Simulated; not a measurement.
**SiP+ (triplet): correlated methods under varied settings**

What do other methods and options give for SiP+ (triplet) at this geometry, and how long do they take?

Program: an electronic-structure code, Gaussian basis. Level of theory: the settings change from run to run. These are calculated values, not measurements.

15 further runs of the same task are left out: 9 that didn't finish, 6 set aside as unsound or not needed.

### Step 1. The geometry

The geometry is a PBE0/def2-TZVP stationary point (not a proven minimum) of the parent state, kept for this charge and spin.

2 atoms, charge 1, spin multiplicity 3.

Atoms are counted from 1 here; the program's logs count them from 0.

Bond lengths: Si1–P2 2.343 Å.

Coordinates:

```
Si    0.00000    0.00000    0.00000
P     0.00000    0.00000    2.34300
```

### Step 2. BCCD on ROHF/def2-SVPD

The input, in.yaml:

```yaml
crystal:
  periodic: [false, false, false]
  atoms:
    - {symbol: Si, position_ang: [0.000000, 0.000000, 0.000000]}
    - {symbol: P, position_ang: [0.000000, 0.000000, 2.343000]}
basis:
  gaussian: {orbitals: def2-SVPD}
total_charge: 1
magnetization: {spin_polarized: false, initial_magnetization: 2}
correlation: {method: bccd, electrons: outside_noble_gas}
```

Run with:

```
dft run in.yaml --threads 1 --pin off --events-out ev --progress --plain --max-ram 2393MiB
```

The program printed, shortened:

```text
Functional definition: HF
  name "HF"
  cite "Fock, Z. Phys. 61, 126 (1930) doi:10.1007/BF01340294"
  parent pbe
[...]
445 factors; integrals over basis functions are off by at most 9.2e-4 eV
[...]
mean field -17119.19717095 eV, -629.1188922238 hartree, gradient 2.9e-6 eV, S^2 2.000000; 12 other end points of the search recorded, 0 dependent functions left out
[...]
determinant -17119.19717095 eV, -629.1188922238 hartree, with singles and doubles -17123.96099967 eV, -629.2939597001 hartree
determinant -17117.79243855 eV, -629.0672692604 hartree, with singles and doubles -17123.16369402 eV, -629.2646592582 hartree
determinant -17116.40709009 eV, -629.0163586433 hartree, with singles and doubles -17121.01478703 eV, -629.1856883827 hartree
determinant -17112.00444936 eV, -628.8545645807 hartree, with singles and doubles -17118.44812559 eV, -629.0913653147 hartree
10 core orbitals not correlated: weight in the atoms' cores, before any rotation towards them, 1.000 or more for the frozen orbitals, at most 0.000 for the correlated occupied ones
reference -17119.19717095 eV, -629.1188922238 hartree; 5, 3 occupied and 33, 35 virtual orbitals, 445 factors
second order -3.70831175 eV of doubles, -0.07780276 eV of singles
cycle   1  -4.74131061 eV  change   -7.6e-2 eV  update   2.0e-2
[...]
cycle  10  -4.74015203 eV  change    9.5e-7 eV  update   4.4e-6
Total energy: -17123.93732298 eV, -629.2930895980 hartree
```

Wall time 11 s (1 thread of Intel Xeon Platinum 8259CL at 2.50GHz, shared host).

From the report: correlation -4.7402 eV; largest double amplitude 0.06.

### Step 3. MP2 on ROHF/def2-SVP

The input, in.yaml:

```yaml
crystal:
  periodic: [false, false, false]
  atoms:
    - {symbol: Si, position_ang: [0.000000, 0.000000, 0.000000]}
    - {symbol: P, position_ang: [0.000000, 0.000000, 2.343000]}
basis:
  gaussian: {orbitals: def2-SVP}
total_charge: 1
magnetization: {spin_polarized: false, initial_magnetization: 2}
correlation: {method: mp2, electrons: valence}
```

Launched as before.

The program printed, shortened:

```text
Functional definition: HF
  name "HF"
  cite "Fock, Z. Phys. 61, 126 (1930) doi:10.1007/BF01340294"
  parent pbe
[...]
324 factors; integrals over basis functions are off by at most 1.3e-3 eV
[...]
mean field -17118.96999072 eV, -629.1105435044 hartree, gradient 1.8e-6 eV, S^2 2.000000; 11 other end points of the search recorded, 0 dependent functions left out
[...]
10 core orbitals not correlated: weight in the atoms' cores, before any rotation towards them, 1.000 or more for the frozen orbitals, at most 0.000 for the correlated occupied ones
reference -17118.96999072 eV, -629.1105435044 hartree; 5, 3 occupied and 21, 23 virtual orbitals, 324 factors
second order -3.53908917 eV of doubles, -0.07133660 eV of singles
Total energy: -17122.58041649 eV, -629.2432242041 hartree
```

It took 4.3 s on 1 thread of Intel Xeon Platinum 8259CL at 2.50GHz, shared host.

### Step 4. CISD/pcseg-2

The input, in.yaml:

```yaml
crystal:
  periodic: [false, false, false]
  atoms:
    - {symbol: Si, position_ang: [0.000000, 0.000000, 0.000000]}
    - {symbol: P, position_ang: [0.000000, 0.000000, 2.343000]}
basis:
  gaussian: {orbitals: pcseg-2}
total_charge: 1
magnetization: {spin_polarized: false, initial_magnetization: 2}
hamiltonian: {pseudopotentials: {relativity: none}}
correlation: {active_space: {ras: {orbitals: [3, 2, 53], electrons: 8, max_holes: 2, max_particles: 2}, fixed_orbitals: true}}
accuracy: high
```

The command is unchanged.

The program printed, shortened:

```text
Functional definition: HF
  name "HF"
  cite "Fock, Z. Phys. 61, 126 (1930) doi:10.1007/BF01340294"
  parent pbe
[...]
934 factors; integrals over basis functions are off by at most 3.6e-9 eV
[...]
mean field -17124.62566077 eV, -629.3183855450 hartree, gradient 7.7e-9 eV, S^2 2.000000; 11 other end points of the search recorded, 0 dependent functions left out
reference -17124.62566077 eV, -629.3183855450 hartree; 15, 13 occupied and 53, 55 virtual orbitals, 934 factors
state -17129.48063492 eV, -629.4968025542 hartree
Total energy: -17129.48063492 eV, -629.4968025542 hartree
```

Wall time 12 s (1 thread of Intel Xeon Platinum 8259CL at 2.50GHz, shared host).

From the report: 59,504 determinants.

### Step 5. CCSD(T) on ROHF/cc-pVTZ

The input, in.yaml:

```yaml
crystal:
  periodic: [false, false, false]
  atoms:
    - {symbol: Si, position_ang: [0.000000, 0.000000, 0.000000]}
    - {symbol: P, position_ang: [0.000000, 0.000000, 2.343000]}
basis:
  gaussian: {orbitals: cc-pVTZ}
total_charge: 1
magnetization: {spin_polarized: false, initial_magnetization: 2}
correlation: {method: ccsd_t, electrons: valence}
accuracy: high
output: {forces: true}
```

The command is unchanged.

The program printed, shortened:

```text
Functional definition: HF
  name "HF"
  cite "Fock, Z. Phys. 61, 126 (1930) doi:10.1007/BF01340294"
  parent pbe
[...]
922 factors; integrals over basis functions are off by at most 3.8e-9 eV
[...]
mean field -17125.20120882 eV, -629.3395365459 hartree, gradient 1.6e-8 eV, S^2 2.000000; 15 other end points of the search recorded, 0 dependent functions left out
[...]
determinant -17125.20120882 eV, -629.3395365459 hartree, with singles and doubles -17130.75497402 eV, -629.5436336526 hartree
determinant -17123.88175998 eV, -629.2910476954 hartree, with singles and doubles -17129.98506861 eV, -629.5153401506 hartree
determinant -17122.44856763 eV, -629.2383788480 hartree, with singles and doubles -17127.88628752 eV, -629.4382113679 hartree
determinant -17121.71453322 eV, -629.2114035810 hartree, with singles and doubles -17127.32260713 eV, -629.4174964957 hartree
determinant -17117.99800671 eV, -629.0748237508 hartree, with singles and doubles -17125.16984600 eV, -629.3383839836 hartree
10 core orbitals not correlated: weight in the atoms' cores, before any rotation towards them, 1.000 or more for the frozen orbitals, at most 0.000 for the correlated occupied ones
reference -17125.20120882 eV, -629.3395365459 hartree; 5, 3 occupied and 53, 55 virtual orbitals, 922 factors
second order -4.49409947 eV of doubles, -0.08034467 eV of singles
cycle   1  -5.47442760 eV  change   -2.2e-1 eV  update   2.0e-2
[...]
cycle  23  -5.48878135 eV  change  -3.2e-10 eV  update  6.5e-10
perturbative correction -0.29250119 eV, -0.0107492206 hartree
[...]
Total energy: -17130.98249136 eV, -629.5519947605 hartree
Atom 0 at     0.000000     0.000000     0.000000 Å, force    -0.000000     0.000000     1.195916 eV/Å
Atom 1 at     0.000000     0.000000     2.343000 Å, force     0.000000    -0.000000    -1.195916 eV/Å
Dipole moment:    -0.000000     0.000000    -0.431245 e Å
```

Run time: 42 s. Hardware: 1 thread of Intel Xeon Platinum 8259CL at 2.50GHz, shared host; peak memory 0.45 GiB.

From the report: correlation -5.7813 eV; T1 0.031; largest double amplitude 0.07.

### Step 6. All runs side by side

Where basis and cores are those of an earlier UCCSDT(Q)/cc-pVTZ run (-17131.0588 eV), and the state is the same kind, the miss against it is given.

| level | correlated | functions | energy (eV) | from UCCSDT(Q) (meV) | time |
| --- | --- | --- | --- | --- | --- |
| BCCD on ROHF/def2-SVPD | outside noble gas | 48 | -17123.9373 |  | 11 s |
| MP2 on ROHF/def2-SVP | valence | 36 | -17122.5804 |  | 4.3 s |
| CISD/pcseg-2 | outside noble gas | 68 | -17129.4806 |  | 12 s |
| CCSD(T) on ROHF/cc-pVTZ | valence | 68 | -17130.9825 | 76.3 | 42 s |

### Step 7. Summary of results

| quantity | value |
| --- | --- |
| runs | 4 |
| quickest | MP2 on ROHF/def2-SVP, 4.3 s |
| slowest | CCSD(T) on ROHF/cc-pVTZ, 42 s |

In words: Total energies in different bases, with other cores or another treatment of relativity can't be set against each other. CCSD(T) on ROHF/cc-pVTZ took 10 times as long as MP2 on ROHF/def2-SVP; the jobs differ in more than the method.
